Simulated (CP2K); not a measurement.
# NS (Mononitrogen monosulfide) at U-r2SCAN/TZV2P-MOLOPT-SCAN-GTH (core potential)

What is the vertical doublet–quartet gap of NS (Mononitrogen monosulfide) at U-r2SCAN/TZV2P-MOLOPT-SCAN-GTH (core potential)? 

The results are computed with CP2K 2026.2.

1 further run of the same task is left out (set aside as unsound or not needed).

**Experimental background.**

From NIST CCCBDB, for the gas: dipole moment 1.81 D.

How close the calculation comes is told below.

## (1) The molecule

NS has 2 atoms, charge 0, and is taken as a doublet. SMILES: `[N]=S`. The coordinates come from a PBE0-D4/def2-TZVP relaxation.

Bond lengths: N1–S2 1.486 Å.

## (2) The energy at U-r2SCAN/TZV2P-MOLOPT-SCAN-GTH (core potential)

mol.inp reads:

```
&GLOBAL
  PROJECT mol
  RUN_TYPE ENERGY
  PRINT_LEVEL MEDIUM
&END GLOBAL

&FORCE_EVAL
  METHOD Quickstep
  &DFT
    BASIS_SET_FILE_NAME BASIS_MOLOPT_UZH
    POTENTIAL_FILE_NAME POTENTIAL_UZH
    CHARGE 0
    MULTIPLICITY 2
    UNRESTRICTED_KOHN_SHAM T
    # Quickstep
    &QS
      METHOD GPW
      EPS_DEFAULT 1.0E-10
    &END QS
    # plane-wave cutoff in Ry
    &MGRID
      CUTOFF 550
      REL_CUTOFF 50
      NGRIDS 4
    &END MGRID
    # isolated system
    &POISSON
      PERIODIC NONE
      POISSON_SOLVER MULTIPOLE
    &END POISSON
    # SCF settings
    &SCF
      SCF_GUESS ATOMIC
      EPS_SCF 1.0E-06
      MAX_SCF 50
      &OT ON
        MINIMIZER DIIS
        PRECONDITIONER FULL_ALL
      &END OT
      &OUTER_SCF
        EPS_SCF 1.0E-06
        MAX_SCF 5
      &END OUTER_SCF
    &END SCF
    # functional
    &XC
      &XC_FUNCTIONAL
        &MGGA_X_R2SCAN
        &END MGGA_X_R2SCAN
        &MGGA_C_R2SCAN
        &END MGGA_C_R2SCAN
      &END XC_FUNCTIONAL
    &END XC
    # extra output
    &PRINT
      &MOMENTS
        PERIODIC F
        REFERENCE COM
        MAX_MOMENT 1
      &END MOMENTS
      &MO_CUBES
        NLUMO 3
        NHOMO -1
        WRITE_CUBE F
      &END MO_CUBES
      &HIRSHFELD OFF
      &END HIRSHFELD
    &END PRINT
  &END DFT
  &SUBSYS
    # box in angstrom
    &CELL
      ABC [angstrom] 7 7 8.5
      PERIODIC NONE
    &END CELL
    &COORD
      N      0.000000     0.000000    -0.011220
      S      0.000000     0.000000     1.474400
    &END COORD
    &TOPOLOGY
      &CENTER_COORDINATES
      &END CENTER_COORDINATES
    &END TOPOLOGY
    &KIND N
      BASIS_SET TZV2P-MOLOPT-SCAN-GTH-q5
      POTENTIAL GTH-SCAN-q5
    &END KIND
    &KIND S
      BASIS_SET TZV2P-MOLOPT-SCAN-GTH-q6
      POTENTIAL GTH-SCAN-q6
    &END KIND
  &END SUBSYS
&END FORCE_EVAL
```

Started as:

```console
$ OMP_NUM_THREADS=1 cp2k.psmp mol.inp > mol.out
```

Standard output, shortened:

```text
CP2K| version string:                                       CP2K version 2026.2
[...]
 GLOBAL| Method name                                                        CP2K
[...]
 GLOBAL| Run type                                                         ENERGY
[...]
 DFT| Spin unrestricted (spin-polarized) Kohn-Sham calculation               UKS
 DFT| Multiplicity                                                             2
[...]
 DFT| Charge                                                                   0
[...]
 FUNCTIONAL| MGGA_X_R2SCAN:
[...]
 FUNCTIONAL| MGGA_C_R2SCAN:
[...]
 QS| Method:                                                                 GPW
[...]
 QS| Density cutoff [a.u.]:                                                275.0
[...]
 QS| Relative density cutoff [a.u.]:                                        25.0
[...]
                             - Atoms:                                          2
[...]
                             - Spherical basis functions:                     58
[...]
 Number of electrons:                                                          6
[...]
     1 OT DIIS     0.15E+00    1.6     0.09202127       -19.2792946330 -1.93E+01
[...]
    19 OT DIIS     0.15E+00    1.8     0.00000061       -20.0595252399 -2.74E-08
  *** SCF run converged in    19 steps ***
[...]
  Overlap energy of the core charge distribution:               0.00000022466879
  Self energy of the core charge distribution:                -49.40060561844032
  Core Hamiltonian energy:                                     12.43162039865000
  Hartree energy:                                              21.55048609121577
  Exchange-correlation energy:                                 -4.64102633598928
  Total energy:                                               -20.05952523989504
[...]
                     Mulliken Population Analysis
 #  Atom  Element  Kind  Atomic population (alpha,beta) Net charge  Spin moment
       1     N        1         2.799465     2.194275     0.006260     0.605190
       2     S        2         3.200535     2.805725    -0.006260     0.394810
 # Total charge and spin        6.000000     5.000000    -0.000000     1.000000
[...]
  Dipole moment [Debye]
    X=  0.7505092E-06 Y= -0.4412872E-05 Z=  0.1804161E+01  Total=      1.8041607
[...]
 WARNING : did not converge in ot_eigensolver
 number of iterations          299  exceeded maximum
 current gradient / target gradient   1.9539716377642226E-004  /    1.0000000000000001E-005
[...]
 WARNING : did not converge in ot_eigensolver
 number of iterations          299  exceeded maximum
 current gradient / target gradient   4.7049910539997747E-005  /    1.0000000000000001E-005
[...]
 HOMO - LUMO gap [eV] :    4.861771
 ENERGY| Total FORCE_EVAL ( QS ) energy [hartree]            -20.059525239895045
[...]
```

Run time: 2.1 min. Hardware: 1 thread of Arm Neoverse V2, shared host; peak memory 0.76 GiB.

## (3) The quartet

molecule.inp reads:

```
&GLOBAL
  PROJECT molecule
  RUN_TYPE ENERGY
  PRINT_LEVEL MEDIUM
&END GLOBAL

&FORCE_EVAL
  METHOD QUICKSTEP
  &DFT
    BASIS_SET_FILE_NAME BASIS_MOLOPT_UZH
    POTENTIAL_FILE_NAME POTENTIAL_UZH
    CHARGE 0
    MULTIPLICITY 4
    SPIN_POLARIZED T
    &QS
      METHOD GPW
      EPS_DEFAULT 1.0E-10
    &END QS
    &MGRID
      CUTOFF 550
      REL_CUTOFF 50
      NGRIDS 4
    &END MGRID
    ! cluster boundary conditions
    &POISSON
      PERIODIC NONE
      POISSON_SOLVER MULTIPOLE
    &END POISSON
    ! self-consistent field
    &SCF
      SCF_GUESS ATOMIC
      EPS_SCF 1.0E-06
      MAX_SCF 50
      &OT ON
        MINIMIZER CG
        PRECONDITIONER FULL_ALL
      &END OT
      &OUTER_SCF
        EPS_SCF 1.0E-06
        MAX_SCF 10
      &END OUTER_SCF
    &END SCF
    ! functional
    &XC
      &XC_FUNCTIONAL
        &MGGA_X_R2SCAN
        &END MGGA_X_R2SCAN
        &MGGA_C_R2SCAN
        &END MGGA_C_R2SCAN
      &END XC_FUNCTIONAL
    &END XC
    &PRINT
      &MOMENTS
        PERIODIC F
        REFERENCE COM
        MAX_MOMENT 1
      &END MOMENTS
      &MO_CUBES
        NLUMO 3
        NHOMO -1
        WRITE_CUBE F
      &END MO_CUBES
      &HIRSHFELD OFF
      &END HIRSHFELD
    &END PRINT
  &END DFT
  ! structure
  &SUBSYS
    &CELL
      ABC [angstrom] 7 7 8.5
      PERIODIC NONE
    &END CELL
    &COORD
      N      0.000000     0.000000    -0.011220
      S      0.000000     0.000000     1.474400
    &END COORD
    &TOPOLOGY
      &CENTER_COORDINATES
      &END CENTER_COORDINATES
    &END TOPOLOGY
    &KIND N
      BASIS_SET TZV2P-MOLOPT-SCAN-GTH-q5
      POTENTIAL GTH-SCAN-q5
    &END KIND
    &KIND S
      BASIS_SET TZV2P-MOLOPT-SCAN-GTH-q6
      POTENTIAL GTH-SCAN-q6
    &END KIND
  &END SUBSYS
&END FORCE_EVAL
```

Started as:

```console
$ OMP_NUM_THREADS=1 cp2k.psmp -i molecule.inp -o molecule.out
```

Standard output, shortened:

```text
CP2K| version string:                                       CP2K version 2026.2
[...]
 GLOBAL| Method name                                                        CP2K
[...]
 GLOBAL| Run type                                                         ENERGY
[...]
 DFT| Spin unrestricted (spin-polarized) Kohn-Sham calculation               UKS
 DFT| Multiplicity                                                             4
[...]
 DFT| Charge                                                                   0
[...]
 FUNCTIONAL| MGGA_X_R2SCAN:
[...]
 FUNCTIONAL| MGGA_C_R2SCAN:
[...]
 QS| Method:                                                                 GPW
[...]
 QS| Density cutoff [a.u.]:                                                275.0
[...]
 QS| Relative density cutoff [a.u.]:                                        25.0
[...]
                             - Atoms:                                          2
[...]
                             - Spherical basis functions:                     58
[...]
 Number of electrons:                                                          7
[...]
     1 OT CG       0.15E+00    1.6     0.08383054       -19.0173676370 -1.90E+01
[...]
     9 OT CG       0.21E+00    1.8     0.00000099       -19.9369048690 -2.92E-10
  *** SCF run converged in     9 steps ***
[...]
  Overlap energy of the core charge distribution:               0.00000022466879
  Self energy of the core charge distribution:                -49.40060561844032
  Core Hamiltonian energy:                                     12.68772388574117
  Hartree energy:                                              21.48553145827498
  Exchange-correlation energy:                                 -4.70955481925287
  Total energy:                                               -19.93690486900825
[...]
                     Mulliken Population Analysis
 #  Atom  Element  Kind  Atomic population (alpha,beta) Net charge  Spin moment
       1     N        1         3.330398     1.549697     0.119904     1.780701
       2     S        2         3.669602     2.450303    -0.119904     1.219299
 # Total charge and spin        7.000000     4.000000     0.000000     3.000000
[...]
  Dipole moment [Debye]
    X=  0.2293848E-03 Y= -0.1296192E-04 Z=  0.2120945E+00  Total=      0.2120946
[...]
 HOMO - LUMO gap [eV] :    1.588575
 ENERGY| Total FORCE_EVAL ( QS ) energy [hartree]            -19.936904869008245
[...]
```

It took 2.8 min on 1 thread of Arm Neoverse V2, shared host; peak memory 0.76 GiB.

## (4) Results

At U-r2SCAN/TZV2P-MOLOPT-SCAN-GTH (core potential):

```
                                        quantity         value
                           doublet: total energy  -20.05953 Eh
                          doublet: dipole moment        1.80 D
     doublet: HOMO energy (highest over α and β)      -5.23 eV
      doublet: LUMO energy (lowest over α and β)      -4.50 eV
                                   doublet: ⟨S²⟩         0.758
                           quartet: total energy  -19.93690 Eh
                          quartet: dipole moment        0.21 D
     quartet: HOMO energy (highest over α and β)      -5.60 eV
                                   quartet: ⟨S²⟩         3.773
vertical energy of the quartet above the doublet      3.337 eV
```

At this shape the quartet lies 3.34 eV (322 kJ/mol) above the doublet. Experiment gives 1.81 D for the dipole moment (NIST CCCBDB), so the computed value is within 0.01 D.
